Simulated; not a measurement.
# Property card for BAs

BAs:
```
CELL_PARAMETERS angstrom
      0.00000     2.38389     2.38389
      2.38389     0.00000     2.38389
      2.38389     2.38389     0.00000
ATOMIC_POSITIONS crystal
  B  0.75000 0.75000 0.75000
  As 0.00000 0.00000 0.00000
```

Space group F-43m (No. 216), zinc blende; conventional cell a = b = c = 4.768 Å, α = β = γ = 90.00°.

Method: the unnamed program at the PBEsol level (PAW). Geometry: relaxed at this level of theory. Other levels are named where they apply.

Cell and energy:

```
Item                                                            Value
-----------------------------------------------------  --------------
Volume per atom                                              13.55 Å³
Density                                                    5.25 g/cm³
Formation energy from the elements (no fitted shifts)  -0.038 eV/atom
```

Electronic structure:

```
Property                                                                                               Value
--------------------------------------------  --------------------------------------------------------------
Band gap                                                                                  1.08 eV (indirect)
Valence-band maximum                                                                                    at Γ
Conduction-band minimum                       on the Γ–X line, 80 % of the way from Γ (6 equivalent valleys)
Smallest direct gap on the standard path                                                             3.25 eV
Electron effective mass                                                0.21, 0.21, 1.1 mₑ (principal values)
Hole effective mass, band 1 of 3 at the edge        0.23 along [100], 1.9 along [110], 0.55 along [111] (mₑ)
Hole effective mass, band 2 of 3 at the edge       0.23 along [100], 0.23 along [110], 0.55 along [111] (mₑ)
Hole effective mass, band 3 of 3 at the edge       0.22 along [100], 0.12 along [110], 0.10 along [111] (mₑ)
HSE06 gap on the PBEsol cell                                                                         1.82 eV
Gap with spin–orbit coupling                                                                         1.01 eV
```

Mechanics:

```
Quantity                                                                                     Result
-----------------------------------------------------------  --------------------------------------
Bulk modulus (Birch–Murnaghan fit)                                                          140 GPa
Pressure derivative B′                                                                          4.1
Elastic constants (relaxed ions, GPa)                              C11 = 278, C12 = 71.7, C44 = 150
Mechanical stability                                         stable (all eigenvalues of C positive)
Hill bulk and shear moduli                                                          140 and 129 GPa
Young's modulus                                                                             296 GPa
Poisson's ratio                                                                                0.15
Debye temperature from the elastic constants                                                  680 K
Piezoelectric stress constants (proper, relaxed ions, C/m²)                 e14 = e25 = e36 = -0.16
```

Dielectric response:

```
Quantity                                                Value
----------------------------------------  -------------------
Electronic dielectric constant ε∞ (DFPT)                 9.87
Born charges (a third of the trace)       B -0.49, As +0.49 e
Largest static χ(2) component                         34 pm/V
```

Measured values beside these (the calculation is for a static lattice, so differences also hold thermal and zero-point effects unless the basis says static lattice):

| quantity | measured | PBEsol | basis and source |
|---|---|---|---|
| gap (eV) | 1.82 | 1.08 (1.01 with spin–orbit coupling); HSE06 1.82 | indirect, absorption edge; room temperature; sources disagree; as given in Joon Sang Kang, Man Li, Huan Wu et al., Applied Physics Letters (2019), arXiv:1911.11281 |
| a (Å) | 4.777 | 4.768 | room temperature; as given in M J Lucero, T M Henderson, G E Scuseria, Journal of Physics Condensed Matter (2012), arXiv:1111.4515 |
| B₀ (GPa) | 142 | 140 | temperature not stated; as given in PMC11618452 (zinc blende boron arsenide), quoting Tian et al. |
| C11 (GPa) | 285 | 278 | room temperature; as given in Joon Sang Kang, Man Li, Huan Wu et al., Applied Physics Letters (2019), arXiv:1911.11281 |
| C12 (GPa) | 79.5 | 71.7 | room temperature; as given in Joon Sang Kang, Man Li, Huan Wu et al., Applied Physics Letters (2019), arXiv:1911.11281 |
| C44 (GPa) | 149 | 150 | room temperature; sources disagree; as given in Joon Sang Kang, Man Li, Huan Wu et al., Applied Physics Letters (2019), arXiv:1911.11281 |

The cell was relaxed with PBEsol under the symmetry of its start. Signs of piezoelectric constants follow the polarity of the cell as given. The references are the lowest solids computed at this level, not always the standard phases. Spin–orbit coupling is left out wherever it is not named.

Potentials: the earlier of the program's two PAW sets. The files were generated under PBE; for other functionals the program regenerates the frozen cores, and for LDA and PBEsol the local potential too.
